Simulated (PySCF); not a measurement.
H₃Si (SMILES [SiH3-]), charge -1, singlet, at the geometry of the source list; DF-WB97X/def2-TZVP run with PySCF.

PySCF was given this input:
```python
from pyscf import gto, scf, dft

mol = gto.Mole()
mol.atom = '''
    Si    0.21403400    0.21403400    0.21403400
    H    -0.64210100   -0.64210100    1.07016900
    H    -0.64210100    1.07016900   -0.64210100
    H     1.07016900   -0.64210100   -0.64210100
'''
mol.basis = 'def2-tzvp'
mol.charge = -1
mol.verbose = 4
mol.build()

mf = dft.RKS(mol)
mf.xc = 'wb97x'
mf = mf.density_fit(auxbasis='def2-universal-jkfit')
mf.kernel()
```

Output, abridged:

```
PySCF version 2.14.0

[INPUT] verbose = 4
[INPUT] num. atoms = 4
[INPUT] num. electrons = 18
[INPUT] charge = -1
[INPUT] spin (= nelec alpha-beta = 2S) = 0
[INPUT] symmetry False subgroup None
[INPUT] Mole.unit = angstrom
[INPUT] Symbol           X                Y                Z      unit          X                Y                Z       unit  Magmom
[INPUT]  1 Si     0.214034000000   0.214034000000   0.214034000000 AA    0.404465641345   0.404465641345   0.404465641345 Bohr   0.0
[INPUT]  2 H     -0.642101000000  -0.642101000000   1.070169000000 AA   -1.213395034309  -1.213395034309   2.022326317000 Bohr   0.0
[INPUT]  3 H     -0.642101000000   1.070169000000  -0.642101000000 AA   -1.213395034309   2.022326317000  -1.213395034309 Bohr   0.0
[INPUT]  4 H      1.070169000000  -0.642101000000  -0.642101000000 AA    2.022326317000  -1.213395034309  -1.213395034309 Bohr   0.0

nuclear repulsion = 15.643727459724
number of shells = 25
number of NR pGTOs = 87
number of NR cGTOs = 55
basis = def2-tzvp
ecp = {}

******** <class 'pyscf.df.df_jk.DFRKS'> ********
method = DFRKS
initial guess = minao
damping factor = 0
level_shift factor = 0
DIIS = <class 'pyscf.scf.diis.CDIIS'>
diis_start_cycle = 1
diis_space = 8
diis_damp = 0
SCF conv_tol = 1e-09
SCF conv_tol_grad = None
SCF max_cycles = 50
direct_scf = False
XC library pyscf.dft.libxc version 7.1.2
    S. Lehtola, C. Steigemann, M. J. T. Oliveira, and M. A. L. Marques,  SoftwareX 7, 1–5 (2018)
XC functionals = wb97x
    J.-D. Chai and M. Head-Gordon,  J. Chem. Phys. 128, 084106 (2008)
radial grids:
    Treutler-Ahlrichs [JCP 102, 346 (1995); DOI:10.1063/1.469408] (M4) radial grids

becke partition: Becke, JCP 88, 2547 (1988); DOI:10.1063/1.454033
pruning grids: <function nwchem_prune>
grids dens level: 3
symmetrized grids: False
atomic radii adjust function: <function treutler_atomic_radii_adjust>
small_rho_cutoff = 0
Set gradient conv threshold to 3.16228e-05
Initial guess from minao.
tot grids = 48608
******** <class 'pyscf.df.df.DF'> ********
auxbasis = def2-universal-jkfit
Create RSH-DF object <pyscf.df.df.DF object> for omega=0.3
******** <class 'pyscf.df.df.DF'> ********
auxbasis = auxmol.basis = def2-universal-jkfit
init E= -290.928612011146
  HOMO = -0.161999078142198  LUMO = 0.0806330163519423  gap/eV = 6.60236
cycle= 1 E= -291.233348921445  delta_E= -0.305  |g|= 0.19  |ddm|= 1.34
  HOMO = 0.0149272381220378  LUMO = 0.341040719814298  gap/eV = 8.87400
cycle= 2 E= -291.253864492378  delta_E= -0.0205  |g|= 0.0878  |ddm|=  0.6
  HOMO = -0.0254641407096816  LUMO = 0.320530899008577  gap/eV = 9.41500
cycle= 3 E= -291.255895737124  delta_E= -0.00203  |g|= 0.0203  |ddm|= 0.122
  HOMO = -0.0285085292191241  LUMO = 0.318135370223121  gap/eV = 9.43266
cycle= 4 E= -291.256023511697  delta_E= -0.000128  |g|= 0.00582  |ddm|= 0.0497
  HOMO = -0.0291488617089488  LUMO = 0.317545942752312  gap/eV = 9.43405
cycle= 5 E= -291.256045294979  delta_E= -2.18e-05  |g|= 0.00105  |ddm|= 0.0315
  HOMO = -0.0291122410773479  LUMO = 0.317577306993523  gap/eV = 9.43390
cycle= 6 E= -291.256047021537  delta_E= -1.73e-06  |g|= 0.000305  |ddm|= 0.0118
  HOMO = -0.0290996446383005  LUMO = 0.317591300717407  gap/eV = 9.43394
cycle= 7 E= -291.256047235872  delta_E= -2.14e-07  |g|= 7.42e-05  |ddm|= 0.0051
  HOMO = -0.0291060820042155  LUMO = 0.317587786252882  gap/eV = 9.43402
cycle= 8 E= -291.256047246436  delta_E= -1.06e-08  |g|= 1.35e-05  |ddm|= 0.00108
  HOMO = -0.0291076593314887  LUMO = 0.317586280228226  gap/eV = 9.43402
cycle= 9 E= -291.256047246606  delta_E= -1.69e-10  |g|= 3.18e-06  |ddm|= 5.77e-05
  HOMO = -0.0291075643442138  LUMO = 0.31758630924264  gap/eV = 9.43402
Extra cycle  E= -291.256047246617  delta_E= -1.17e-11  |g|= 1.3e-06  |ddm|= 1.35e-05
converged SCF energy = -291.256047246617
```
